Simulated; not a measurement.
Question: Rh (fcc (Cu type), Fm-3m) is relaxed with DFT-r²SCAN with PAW potentials. What lattice parameters of the conventional cell result?

Answer: a = 3.800 Å.

Measured, for comparison: a (Å) 3.794 [static lattice; 0 K; as given in Daniel Mejia-Rodriguez, S. B. Trickey, Physical review. B. (2018), arXiv:1807.09216] against 3.800. The calculation is for a static lattice.

The r²SCAN relaxation kept the symmetry of its start. The run is not spin-polarised.

Potentials: the earlier of the program's two PAW sets. The files were generated under PBE; for other functionals the program regenerates the frozen cores, and for LDA and PBEsol the local potential too.
